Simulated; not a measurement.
According to plane-wave PAW r²SCAN, InSb in the zinc blende structure (F-43m) relaxes to a = 6.556 Å. Sb has 4 nearest neighbours from 2.84 Å (tetrahedral); In has 4 nearest neighbours from 2.84 Å (tetrahedral). Its formation energy from the elements is -24 kJ/mol-atom, with no fitted shifts.

Electronic character: no gap, with almost no states at the Fermi level (zero-gap or semimetallic). The screened hybrid HSE06 puts the gap at 0.26 eV (a hybrid on a coarse mesh can open a false gap in a semimetal). Gap from r²SCAN with spin–orbit coupling: none (metallic).

The bulk modulus is 435 kbar. Bader charges are Sb -0.53, In +0.53 e.

Measured, for comparison: gap (eV) 0.26 [E0, Γ; static lattice; as given in arXiv:2302.06325] against 0.00 (0.00 with spin–orbit coupling); a (Å) 6.468 [static lattice; 0 K; as given in Daniel Mejia-Rodriguez, S. B. Trickey, Physical review. B. (2018), arXiv:1807.09216] against 6.556; B₀ (GPa) 46.1 [static lattice; 0 K; as given in Daniel Mejia-Rodriguez, S. B. Trickey, Physical review. B. (2018), arXiv:1807.09216] against 43.5. The calculation is for a static lattice.

The cell was relaxed with r²SCAN under the symmetry of its start. The references are the lowest solids computed at this level, not always the standard phases. Spin–orbit coupling is left out wherever it is not named.

Potentials: the later of the program's two PAW sets.
